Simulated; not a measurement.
Rock-salt EuTe

Level of theory: r²SCAN (hard PAW).

Numerical settings: plane-wave cutoff 660 eV, 10×10×10 k mesh, Fermi–Dirac smearing 0.05 eV, no spin polarisation. This non-magnetic state is hypothetical: in real EuTe each Eu²⁺ ion carries a large moment from seven unpaired 4f electrons.

Cell (relaxed at this level):

```xyz
4
Lattice="6.2836 3.1418 3.1418 3.1418 6.2836 3.1418 3.1418 3.1418 6.2836" Properties=species:S:1:pos:R:3 pbc="T T T"
Eu     0.0000     0.0000     0.0000
Eu     6.2837     6.2837     6.2837
Te     3.1418     3.1418     3.1418
Te     9.4255     9.4255     9.4255
```

```yaml
equilibrium_volume_per_atom: 31.01 Å³/atom
equilibrium_lattice_constant_a: 6.284 Å
```

Measured, for comparison: equilibrium volume per atom 35.90 Å³/atom (temperature not stated, not corrected to a static lattice; as tabulated in Söllinger et al. (2010), arXiv:0907.3836). Computed (rounded) less measured: equilibrium volume per atom -13.6 %. The measured crystal has 4f moments and the computed one has none, so this difference is no measure of r²SCAN's accuracy for EuTe.

Note: the 4f shell is treated without U or exact exchange, so its levels and filling can be wrong.

Spin–orbit coupling is not included.

The computed numbers hold no vibrational or temperature effects.

Cost on a shared machine: roughly 16 core-minutes.
